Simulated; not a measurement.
# AlN₂H (triplet): wB97M-V, HSE06, B2PLYP, RPA-PBE over vertical spin and charge gaps and displaced geometries, cc-pVDZ, part 2 of 3

Gaussian basis; cc-pVDZ, all electrons in the functionals, frozen cores in the correlation of double hybrids and RPA. The steps go on from the part before.

## Step 9: HSE06, charge 0, triplet

Contents of in.yaml:

```yaml
crystal:
  periodic: [false, false, false]
  atoms:
    - {symbol: Al, position_ang: [0.000000, -0.079269, 1.203465]}
    - {symbol: N, position_ang: [0.000000, 0.413422, -0.609656]}
    - {symbol: N, position_ang: [0.000000, -0.362251, -1.647435]}
    - {symbol: H, position_ang: [0.000000, 1.410865, -0.850200]}
basis:
  gaussian: {orbitals: cc-pVDZ}
magnetization: {spin_polarized: true, initial_magnetization: 2}
hamiltonian: {xc: {name: HSE06}}
```

On the command line:

```sh
dft run in.yaml --threads 1 --pin off --events-out ev --progress --plain --max-ram 2393MiB
```

The log of the run, shortened:

```text
Functional definition: HSE06
  name "HSE06"
  cite "Heyd, Scuseria & Ernzerhof, J. Chem. Phys. 118, 8207 (2003) doi:10.1063/1.1564060"
  cite "Krukau, Vydrov, Izmaylov & Scuseria, J. Chem. Phys. 125, 224106 (2006) doi:10.1063/1.2404663"
  cite "Heyd & Scuseria, J. Chem. Phys. 120, 7274 (2004) doi:10.1063/1.1668634"
  cite "Ernzerhof & Perdew, J. Chem. Phys. 109, 3313 (1998) doi:10.1063/1.476928"
[...]
498 factors; integrals over basis functions are off by at most 1.4e-3 eV
52 factors; integrals over basis functions are off by at most 7.7e-7 eV
[...]
mean field -9583.62109686 eV, -352.1915792981 hartree, gradient 1.6e-5 eV, S^2 2.012255; 2 other end points of the search recorded, 0 dependent functions left out
reference -9583.62112596 eV, -352.1915803675 hartree; 15, 13 occupied and 36, 38 virtual orbitals, 498 factors
Total energy: -9583.62112596 eV, -352.1915803675 hartree
```

Wall time 6 s (1 thread of Intel Xeon at 2.50GHz, shared host).

From the report: ⟨S²⟩ of the determinant 2.012 (pure triplet: 2.00).

## Step 10: HSE06, charge 0, singlet

Changes to in.yaml since step 9:

```diff
@@ -9,3 +9,3 @@
   gaussian: {orbitals: cc-pVDZ}
-magnetization: {spin_polarized: true, initial_magnetization: 2}
+magnetization: {spin_polarized: true, initial_magnetization: 0}
 hamiltonian: {xc: {name: HSE06}}
```

The command is unchanged.

The log of the run, shortened:

```text
Functional definition: HSE06
  name "HSE06"
  cite "Heyd, Scuseria & Ernzerhof, J. Chem. Phys. 118, 8207 (2003) doi:10.1063/1.1564060"
  cite "Krukau, Vydrov, Izmaylov & Scuseria, J. Chem. Phys. 125, 224106 (2006) doi:10.1063/1.2404663"
  cite "Heyd & Scuseria, J. Chem. Phys. 120, 7274 (2004) doi:10.1063/1.1668634"
  cite "Ernzerhof & Perdew, J. Chem. Phys. 109, 3313 (1998) doi:10.1063/1.476928"
[...]
498 factors; integrals over basis functions are off by at most 1.4e-3 eV
52 factors; integrals over basis functions are off by at most 7.7e-7 eV
[...]
mean field -9583.45293108 eV, -352.1853993195 hartree, gradient 1.9e-5 eV, S^2 0.755274; 7 other end points of the search recorded, 0 dependent functions left out
reference -9583.45295974 eV, -352.1854003727 hartree; 14, 14 occupied and 37, 37 virtual orbitals, 498 factors
Total energy: -9583.45295974 eV, -352.1854003727 hartree
```

Run time: 15 s. Hardware: 1 thread of Intel Xeon at 2.50GHz, shared host.

From the report: ⟨S²⟩ of the determinant 0.755 (pure singlet: 0.00). The determinant is far from a pure spin state, so its energy mixes those of several spin states (harmless only where they are near-degenerate, as at dissociation).

From charge 0, triplet: +0.168 eV.

## Step 11: HSE06, charge 1, quartet

Changes to in.yaml since step 10:

```diff
@@ -9,3 +9,4 @@
   gaussian: {orbitals: cc-pVDZ}
-magnetization: {spin_polarized: true, initial_magnetization: 0}
+total_charge: 1
+magnetization: {spin_polarized: true, initial_magnetization: 3}
 hamiltonian: {xc: {name: HSE06}}
```

The command is unchanged.

The log of the run, shortened:

```text
Functional definition: HSE06
  name "HSE06"
  cite "Heyd, Scuseria & Ernzerhof, J. Chem. Phys. 118, 8207 (2003) doi:10.1063/1.1564060"
  cite "Krukau, Vydrov, Izmaylov & Scuseria, J. Chem. Phys. 125, 224106 (2006) doi:10.1063/1.2404663"
  cite "Heyd & Scuseria, J. Chem. Phys. 120, 7274 (2004) doi:10.1063/1.1668634"
  cite "Ernzerhof & Perdew, J. Chem. Phys. 109, 3313 (1998) doi:10.1063/1.476928"
[...]
498 factors; integrals over basis functions are off by at most 1.4e-3 eV
52 factors; integrals over basis functions are off by at most 7.7e-7 eV
[...]
mean field -9574.64907219 eV, -351.8618634726 hartree, gradient 1.7e-5 eV, S^2 3.776352; 2 other end points of the search recorded, 0 dependent functions left out
reference -9574.64910531 eV, -351.8618646899 hartree; 15, 12 occupied and 36, 39 virtual orbitals, 498 factors
Total energy: -9574.64910531 eV, -351.8618646899 hartree
```

Wall time 4.4 s (1 thread of Intel Xeon at 2.50GHz, shared host).

From the report: ⟨S²⟩ of the determinant 3.776 (pure quartet: 3.75).

From charge 0, triplet: +8.972 eV.

## Step 12: HSE06, displaced geometry v1

Contents of in.yaml:

```yaml
crystal:
  periodic: [false, false, false]
  atoms:
    - {symbol: Al, position_ang: [-0.010578, -0.085675, 1.220133]}
    - {symbol: N, position_ang: [-0.011411, 0.390874, -0.604141]}
    - {symbol: N, position_ang: [0.036553, -0.325489, -1.684533]}
    - {symbol: H, position_ang: [-0.066224, 1.384813, -0.857496]}
basis:
  gaussian: {orbitals: cc-pVDZ}
magnetization: {spin_polarized: true, initial_magnetization: 2}
hamiltonian: {xc: {name: HSE06}}
```

The command is unchanged.

The log of the run, shortened:

```text
Functional definition: HSE06
  name "HSE06"
  cite "Heyd, Scuseria & Ernzerhof, J. Chem. Phys. 118, 8207 (2003) doi:10.1063/1.1564060"
  cite "Krukau, Vydrov, Izmaylov & Scuseria, J. Chem. Phys. 125, 224106 (2006) doi:10.1063/1.2404663"
  cite "Heyd & Scuseria, J. Chem. Phys. 120, 7274 (2004) doi:10.1063/1.1668634"
  cite "Ernzerhof & Perdew, J. Chem. Phys. 109, 3313 (1998) doi:10.1063/1.476928"
[...]
498 factors; integrals over basis functions are off by at most 1.4e-3 eV
53 factors; integrals over basis functions are off by at most 7.2e-7 eV
[...]
mean field -9583.61629062 eV, -352.1914026719 hartree, gradient 1.8e-5 eV, S^2 2.012007; 2 other end points of the search recorded, 0 dependent functions left out
reference -9583.61631966 eV, -352.1914037392 hartree; 15, 13 occupied and 36, 38 virtual orbitals, 498 factors
Total energy: -9583.61631966 eV, -352.1914037392 hartree
```

It took 5.5 s on 1 thread of Intel Xeon at 2.50GHz, shared host.

From the report: ⟨S²⟩ of the determinant 2.012 (pure triplet: 2.00).

From charge 0, triplet: +0.005 eV.

## Step 13: HSE06, displaced geometry v2

Contents of in.yaml:

```yaml
crystal:
  periodic: [false, false, false]
  atoms:
    - {symbol: Al, position_ang: [0.063402, -0.073921, 1.199322]}
    - {symbol: N, position_ang: [-0.101473, 0.427144, -0.602205]}
    - {symbol: N, position_ang: [-0.024852, -0.380953, -1.648164]}
    - {symbol: H, position_ang: [0.058256, 1.336894, -0.832715]}
basis:
  gaussian: {orbitals: cc-pVDZ}
magnetization: {spin_polarized: true, initial_magnetization: 2}
hamiltonian: {xc: {name: HSE06}}
```

Launched as before.

The log of the run, shortened:

```text
Functional definition: HSE06
  name "HSE06"
  cite "Heyd, Scuseria & Ernzerhof, J. Chem. Phys. 118, 8207 (2003) doi:10.1063/1.1564060"
  cite "Krukau, Vydrov, Izmaylov & Scuseria, J. Chem. Phys. 125, 224106 (2006) doi:10.1063/1.2404663"
  cite "Heyd & Scuseria, J. Chem. Phys. 120, 7274 (2004) doi:10.1063/1.1668634"
  cite "Ernzerhof & Perdew, J. Chem. Phys. 109, 3313 (1998) doi:10.1063/1.476928"
[...]
498 factors; integrals over basis functions are off by at most 1.2e-3 eV
52 factors; integrals over basis functions are off by at most 7.0e-7 eV
[...]
mean field -9583.43052231 eV, -352.1845758124 hartree, gradient 7.3e-5 eV, S^2 2.011183; 2 other end points of the search recorded, 0 dependent functions left out
reference -9583.43055081 eV, -352.1845768598 hartree; 15, 13 occupied and 36, 38 virtual orbitals, 498 factors
Total energy: -9583.43055081 eV, -352.1845768598 hartree
```

Run time: 7.5 s. Hardware: 1 thread of Intel Xeon at 2.50GHz, shared host.

From the report: ⟨S²⟩ of the determinant 2.011 (pure triplet: 2.00).

From charge 0, triplet: +0.191 eV.

## Step 14: B2PLYP, charge 0, triplet

Contents of in.yaml:

```yaml
crystal:
  periodic: [false, false, false]
  atoms:
    - {symbol: Al, position_ang: [0.000000, -0.079269, 1.203465]}
    - {symbol: N, position_ang: [0.000000, 0.413422, -0.609656]}
    - {symbol: N, position_ang: [0.000000, -0.362251, -1.647435]}
    - {symbol: H, position_ang: [0.000000, 1.410865, -0.850200]}
basis:
  gaussian: {orbitals: cc-pVDZ}
magnetization: {spin_polarized: true, initial_magnetization: 2}
hamiltonian: {xc: {name: B2PLYP}}
correlation: {electrons: outside_noble_gas}
```

Same command.

The log of the run, shortened:

```text
Functional definition: B2PLYP
  name "B2PLYP"
  cite "Grimme, J. Chem. Phys. 124, 034108 (2006) doi:10.1063/1.2148954"
  cite "Becke, Phys. Rev. A 38, 3098 (1988) doi:10.1103/PhysRevA.38.3098"
  cite "Lee, Yang & Parr, Phys. Rev. B 37, 785 (1988) doi:10.1103/PhysRevB.37.785"
[...]
498 factors; integrals over basis functions are off by at most 1.4e-3 eV
[...]
mean field -9581.36065807 eV, -352.1085097046 hartree, gradient 8.3e-6 eV, S^2 2.014832; 4 other end points of the search recorded, 0 dependent functions left out
7 core orbitals not correlated: weight in the atoms' cores, before any rotation towards them, 1.000 or more for the frozen orbitals, at most 0.000 for the correlated occupied ones
reference -9581.36077536 eV, -352.1085140150 hartree; 8, 6 occupied and 36, 38 virtual orbitals, 498 factors
second order -10.92874436 eV of doubles, -0.00000000 eV of singles
Total energy: -9584.31153634 eV, -352.2169524809 hartree
```

Wall time 10 s (1 thread of Intel Xeon at 2.50GHz, shared host).

From the report: ⟨S²⟩ of the determinant 2.015 (pure triplet: 2.00).

## Step 15: B2PLYP, charge 0, singlet

Changes to in.yaml since step 14:

```diff
@@ -9,3 +9,3 @@
   gaussian: {orbitals: cc-pVDZ}
-magnetization: {spin_polarized: true, initial_magnetization: 2}
+magnetization: {spin_polarized: true, initial_magnetization: 0}
 hamiltonian: {xc: {name: B2PLYP}}
```

The command is unchanged.

The log of the run, shortened:

```text
Functional definition: B2PLYP
  name "B2PLYP"
  cite "Grimme, J. Chem. Phys. 124, 034108 (2006) doi:10.1063/1.2148954"
  cite "Becke, Phys. Rev. A 38, 3098 (1988) doi:10.1103/PhysRevA.38.3098"
  cite "Lee, Yang & Parr, Phys. Rev. B 37, 785 (1988) doi:10.1103/PhysRevB.37.785"
[...]
498 factors; integrals over basis functions are off by at most 1.4e-3 eV
[...]
mean field -9581.11330178 eV, -352.0994195286 hartree, gradient 4.3e-6 eV, S^2 0.771165; 9 other end points of the search recorded, 0 dependent functions left out
7 core orbitals not correlated: weight in the atoms' cores, before any rotation towards them, 1.000 or more for the frozen orbitals, at most 0.000 for the correlated occupied ones
reference -9581.11341978 eV, -352.0994238650 hartree; 7, 7 occupied and 37, 37 virtual orbitals, 498 factors
second order -11.35425516 eV of doubles, -0.00000000 eV of singles
Total energy: -9584.17906867 eV, -352.2120843839 hartree
```

Run time: 12 s. Hardware: 1 thread of Intel Xeon at 2.50GHz, shared host.

From the report: ⟨S²⟩ of the determinant 0.771 (pure singlet: 0.00). The determinant is far from a pure spin state, so its energy mixes those of several spin states (harmless only where they are near-degenerate, as at dissociation).

From charge 0, triplet: +0.132 eV.

## Step 16: B2PLYP, charge 0, quintet

Changes to in.yaml since step 15:

```diff
@@ -9,3 +9,3 @@
   gaussian: {orbitals: cc-pVDZ}
-magnetization: {spin_polarized: true, initial_magnetization: 0}
+magnetization: {spin_polarized: true, initial_magnetization: 4}
 hamiltonian: {xc: {name: B2PLYP}}
```

Launched as before.

The log of the run, shortened:

```text
Functional definition: B2PLYP
  name "B2PLYP"
  cite "Grimme, J. Chem. Phys. 124, 034108 (2006) doi:10.1063/1.2148954"
  cite "Becke, Phys. Rev. A 38, 3098 (1988) doi:10.1103/PhysRevA.38.3098"
  cite "Lee, Yang & Parr, Phys. Rev. B 37, 785 (1988) doi:10.1103/PhysRevB.37.785"
[...]
498 factors; integrals over basis functions are off by at most 1.4e-3 eV
[...]
mean field -9578.91985931 eV, -352.0188120046 hartree, gradient 4.7e-6 eV, S^2 6.019293; 2 other end points of the search recorded, 0 dependent functions left out
7 core orbitals not correlated: weight in the atoms' cores, before any rotation towards them, 1.000 or more for the frozen orbitals, at most 0.000 for the correlated occupied ones
reference -9578.91997555 eV, -352.0188162763 hartree; 9, 5 occupied and 35, 39 virtual orbitals, 498 factors
second order -10.28253977 eV of doubles, -0.00000000 eV of singles
Total energy: -9581.69626129 eV, -352.1208428954 hartree
```

It took 8.5 s on 1 thread of Intel Xeon at 2.50GHz, shared host.

From the report: ⟨S²⟩ of the determinant 6.019 (pure quintet: 6.00).

From charge 0, triplet: +2.615 eV.

## Step 17: B2PLYP, charge 1, doublet

Changes to in.yaml since step 16:

```diff
@@ -9,3 +9,4 @@
   gaussian: {orbitals: cc-pVDZ}
-magnetization: {spin_polarized: true, initial_magnetization: 4}
+total_charge: 1
+magnetization: {spin_polarized: true, initial_magnetization: 1}
 hamiltonian: {xc: {name: B2PLYP}}
```

Same command.

The log of the run, shortened:

```text
Functional definition: B2PLYP
  name "B2PLYP"
  cite "Grimme, J. Chem. Phys. 124, 034108 (2006) doi:10.1063/1.2148954"
  cite "Becke, Phys. Rev. A 38, 3098 (1988) doi:10.1103/PhysRevA.38.3098"
  cite "Lee, Yang & Parr, Phys. Rev. B 37, 785 (1988) doi:10.1103/PhysRevB.37.785"
[...]
498 factors; integrals over basis functions are off by at most 1.4e-3 eV
[...]
mean field -9573.91740279 eV, -351.8349751183 hartree, gradient 1.9e-6 eV, S^2 0.816031; 6 other end points of the search recorded, 0 dependent functions left out
7 core orbitals not correlated: weight in the atoms' cores, before any rotation towards them, 1.000 or more for the frozen orbitals, at most 0.000 for the correlated occupied ones
reference -9573.91751293 eV, -351.8349791658 hartree; 7, 6 occupied and 37, 38 virtual orbitals, 498 factors
second order -11.54888625 eV of doubles, -0.00000000 eV of singles
Total energy: -9577.03571222 eV, -351.9495708761 hartree
```

Wall time 15 s (1 thread of Intel Xeon at 2.50GHz, shared host).

From the report: ⟨S²⟩ of the determinant 0.816 (pure doublet: 0.75).

From charge 0, triplet: +7.276 eV.

## Step 18: B2PLYP, charge 1, quartet

Changes to in.yaml since step 17:

```diff
@@ -10,3 +10,3 @@
 total_charge: 1
-magnetization: {spin_polarized: true, initial_magnetization: 1}
+magnetization: {spin_polarized: true, initial_magnetization: 3}
 hamiltonian: {xc: {name: B2PLYP}}
```

Same command.

The log of the run, shortened:

```text
Functional definition: B2PLYP
  name "B2PLYP"
  cite "Grimme, J. Chem. Phys. 124, 034108 (2006) doi:10.1063/1.2148954"
  cite "Becke, Phys. Rev. A 38, 3098 (1988) doi:10.1103/PhysRevA.38.3098"
  cite "Lee, Yang & Parr, Phys. Rev. B 37, 785 (1988) doi:10.1103/PhysRevB.37.785"
[...]
498 factors; integrals over basis functions are off by at most 1.4e-3 eV
[...]
mean field -9572.58525653 eV, -351.7860196463 hartree, gradient 9.1e-6 eV, S^2 3.789823; 4 other end points of the search recorded, 0 dependent functions left out
7 core orbitals not correlated: weight in the atoms' cores, before any rotation towards them, 1.000 or more for the frozen orbitals, at most 0.000 for the correlated occupied ones
reference -9572.58537108 eV, -351.7860238559 hartree; 8, 5 occupied and 36, 39 virtual orbitals, 498 factors
second order -10.27087587 eV of doubles, -0.00000000 eV of singles
Total energy: -9575.35850757 eV, -351.8879347420 hartree
```

Wall time 7 s (1 thread of Intel Xeon at 2.50GHz, shared host).

From the report: ⟨S²⟩ of the determinant 3.790 (pure quartet: 3.75).

From charge 0, triplet: +8.953 eV.

## Step 19: B2PLYP, displaced geometry v1

Contents of in.yaml:

```yaml
crystal:
  periodic: [false, false, false]
  atoms:
    - {symbol: Al, position_ang: [-0.010578, -0.085675, 1.220133]}
    - {symbol: N, position_ang: [-0.011411, 0.390874, -0.604141]}
    - {symbol: N, position_ang: [0.036553, -0.325489, -1.684533]}
    - {symbol: H, position_ang: [-0.066224, 1.384813, -0.857496]}
basis:
  gaussian: {orbitals: cc-pVDZ}
magnetization: {spin_polarized: true, initial_magnetization: 2}
hamiltonian: {xc: {name: B2PLYP}}
correlation: {electrons: outside_noble_gas}
```

Launched as before.

The log of the run, shortened:

```text
Functional definition: B2PLYP
  name "B2PLYP"
  cite "Grimme, J. Chem. Phys. 124, 034108 (2006) doi:10.1063/1.2148954"
  cite "Becke, Phys. Rev. A 38, 3098 (1988) doi:10.1103/PhysRevA.38.3098"
  cite "Lee, Yang & Parr, Phys. Rev. B 37, 785 (1988) doi:10.1103/PhysRevB.37.785"
[...]
498 factors; integrals over basis functions are off by at most 1.4e-3 eV
[...]
mean field -9581.35453802 eV, -352.1082847969 hartree, gradient 8.7e-6 eV, S^2 2.014645; 4 other end points of the search recorded, 0 dependent functions left out
7 core orbitals not correlated: weight in the atoms' cores, before any rotation towards them, 1.000 or more for the frozen orbitals, at most 0.000 for the correlated occupied ones
reference -9581.35465521 eV, -352.1082891035 hartree; 8, 6 occupied and 36, 38 virtual orbitals, 498 factors
second order -10.93279350 eV of doubles, -0.00000000 eV of singles
Total energy: -9584.30650945 eV, -352.2167677461 hartree
```

Wall time 7 s (1 thread of Intel Xeon at 2.50GHz, shared host).

From the report: ⟨S²⟩ of the determinant 2.015 (pure triplet: 2.00).

From charge 0, triplet: +0.005 eV.

(Continued in part 3 of 3.)
